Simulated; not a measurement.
System: chalcopyrite CuGaS2. Method: PBEsol (plane waves, PAW).

Numerical settings: plane-wave cutoff 520 eV, 10×10×10 k mesh, Fermi–Dirac smearing 0.01 eV, no spin polarisation, scalar-relativistic PAW data made under PBE.

Shape and atoms are relaxed at each volume.

The direct gap at Γ against volume; x = 100 ln(V/18.268 Å³). One gap is withheld.

| V (Å³/atom) | x | gap (eV) |
|---|---|---|
| 17.538 | -4.08 | 1.017 |
| 17.903 | -2.02 | 0.908 |
| 18.268 | 0.00 | 0.804 |
| 18.634 | 1.98 | 0.705 |
| 18.999 | 3.92 | ? |

Problem. Fit a straight line to the rows shown, give the volume deformation potential and predict the withheld gap.

Solution. Means of the 4 rows: x̄ = -1.030, ȳ = 0.8585 eV. Σ(x − x̄)(y − ȳ) = -1.0506 and Σ(x − x̄)² = 20.404, so the slope is -0.0515 eV per unit of x, and dE_g/d ln V = -5.1 eV. At x = 3.92: 0.8585 + (-0.0515) × (3.92 − (-1.030)) = 0.604 eV. The run gives 0.610 eV, 0.006 eV above the line, as the curve bends the same way over all rows.

Measured, for comparison: band gap 2.5 eV (temperature not stated, no zero-point or thermal correction, direct or pseudo-direct at Γ; as tabulated in Ghosh et al. (2024), arXiv:2401.16805).

Spin–orbit coupling is not included.

The program is a first-principles code.
